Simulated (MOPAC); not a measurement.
# MNDOD run of N2H4 (hydrazine)

Wanted: a geometry optimisation of N2H4 (hydrazine). 

The calculation is run with MOPAC 23.2.5.

13 further runs of the same task are left out: 13 set aside as unsound or not needed.

## Step 1: The structure to begin with

N2H4 has 6 atoms, charge 0, and is taken as a singlet. As SMILES, `NN`. All atoms were displaced at random from a relaxed shape. The run starts from this shape.

Bond lengths: N1–N2 1.432 Å, N1–H3 1.020 Å, N1–H4 1.022 Å, N2–H5 0.996 Å, N2–H6 1.009 Å. Angles: N1–N2–H5 111.9°, N1–N2–H6 108.1°, N2–N1–H3 113.4°, N2–N1–H4 107.6°, H5–N2–H6 108.3°, H3–N1–H4 109.1°.

## Step 2: A structure relaxation at MNDOD

run.mop reads:

```
mndod disp cycles=300 gradients gnorm=0.01 bonds aux(precision=9) threads=1
H4N2 charge 0

N     -0.138718    -0.701386     0.185873
N      0.453424     0.599118     0.093131
H     -1.085298    -0.742527    -0.191017
H      0.457055    -1.350061    -0.333309
H      0.111936     1.107726    -0.691730
H      0.217369     1.111544     0.930099
```

Run with:

```console
mopac run.mop
```

Q: Predict the results. Wanted: total energy at the end; dipole moment; HOMO energy; LUMO energy; HOMO–LUMO gap; heat of formation.

Computed results:

At MNDOD:

```
               quantity          value
total energy at the end   -17.30820 Eh
          dipole moment         0.00 D
            HOMO energy       -9.89 eV
            LUMO energy        3.31 eV
          HOMO–LUMO gap       13.20 eV
      heat of formation  14.2 kcal/mol
```

**Reading.** At the final geometry: Bond lengths: N1–N2 1.397 Å, N1–H3 1.021 Å, N1–H4 1.021 Å, N2–H5 1.021 Å, N2–H6 1.021 Å. Angles: N1–N2–H5 107.1°, N1–N2–H6 107.2°, N2–N1–H3 107.2°, N2–N1–H4 107.2°, H5–N2–H6 103.1°, H3–N1–H4 103.1°. The optimisation took 44 steps and changed the energy by -0.220 eV. The measured heat of formation at 298 K is 22.8 kcal/mol (Active Thermochemical Tables); the method is off by -8.7 kcal/mol.

**Sources of the measured values.**

From Active Thermochemical Tables, for the gas at 298.15 K: heat of formation 22.8 kcal/mol.

Time and hardware: the MOPAC run behind this (6 atoms in its input) took 0.08 s on one thread of Arm Neoverse N1. The host was shared with other jobs.
